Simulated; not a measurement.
# Rock-salt BaO, band gap

Reference value: 4.4 eV (measured, temperature not stated, no zero-point or thermal correction; as tabulated in Abedi et al. (2022), arXiv:2211.14644).

```json
[
 {"level (code)": "LDA+SOC", "value (eV)": "1.86 (direct)", "cell (Å³/atom)": "21.25"},
 {"level (code)": "PBE+SOC", "value (eV)": "2.00 (direct)", "cell (Å³/atom)": "21.25"},
 {"level (code)": "RPBE", "value (eV)": "…", "cell (Å³/atom)": "21.25"},
 {"level (code)": "PBE-D3(BJ)", "value (eV)": "2.02", "cell (Å³/atom)": "21.13"},
 {"level (code)": "PBE-D4", "value (eV)": "2.03", "cell (Å³/atom)": "21.19"},
 {"level (code)": "B3LYP (VWN-RPA form)", "value (eV)": "…", "cell (Å³/atom)": "21.25"},
 {"level (code)": "HSE06+SOC", "value (eV)": "…", "cell (Å³/atom)": "21.25"},
 {"level (code)": "Hartree–Fock", "value (eV)": "10.66", "cell (Å³/atom)": "21.25"},
 {"level (code)": "G0W0@PBE+SOC", "value (eV)": "3.59 ± 0.001", "cell (Å³/atom)": "21.25"}
]
```

Question: Fill in the missing entries.

Answer: 
- RPBE, value (eV): 2.16
- B3LYP (VWN-RPA form), value (eV): 3.77
- HSE06+SOC, value (eV): 3.27 (direct)

Differences against the reference: LDA+SOC -2.54 eV, PBE+SOC -2.40 eV, RPBE -2.24 eV, PBE-D3(BJ) -2.38 eV, PBE-D4 -2.37 eV, B3LYP (VWN-RPA form) -0.63 eV, HSE06+SOC -1.13 eV, Hartree–Fock +6.26 eV, G0W0@PBE+SOC -0.81 eV.

Nearest, and too close to rank with a margin of 0.31 eV (twice that across the reference) picked here for doubts on the reference and the settings, and for temperature and zero-point motion: B3LYP (VWN-RPA form) (-0.63 eV), G0W0@PBE+SOC (-0.81 eV). Hartree–Fock (+6.26 eV) misses by most. No level tried lands within 0.5 eV.

Semilocal Kohn–Sham gaps run low as a rule, and all computed values are for a static lattice, while measured ones hold electron–phonon shifts unless said otherwise. Spin–orbit coupling is included only where a level's name says +SOC; with heavier elements it mostly lowers gaps and can invert bands.  A ± on a computed value is a rough bar: the spread of its extrapolation, a floor set from checks against published values, or a statistical error. PBE-D3(BJ), PBE-D4: the gap is read on the k mesh or supercell of the run alone and can be too large. Values are at the measured cell; PBE-D3(BJ) at the level's own relaxed cell; PBE-D4 at the level's own relaxed cell. Cutoffs and k meshes differ between the levels. The program's density-functional and Hartree–Fock values are scalar-relativistic unless marked +SOC, with PAW data made under PBE.

Differences are worked out from the printed values.
